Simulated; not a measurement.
In r²SCAN+D4 in a plane-wave PAW code, Cu in the fcc (Cu type) structure (Fm-3m) relaxes to a = 3.562 Å. Cu has 12 nearest neighbours from 2.52 Å (cuboctahedral).

Electronic character: metallic (no gap).

Measured, for comparison: a (Å) 3.595 [static lattice; 0 K; as given in Gábor I. Csonka, John P. Perdew, Adrienn Ruzsinszky et al., Physical Review B (2009), arXiv:0903.4037] against 3.562. The calculation is for a static lattice.

The r²SCAN+D4 relaxation kept the symmetry of its start. No spin polarisation was allowed. The pairwise dispersion correction was not fitted to metals.

Potentials: the earlier of the program's two PAW sets. The files were generated under PBE; for other functionals the program regenerates the frozen cores, and for LDA and PBEsol the local potential too.
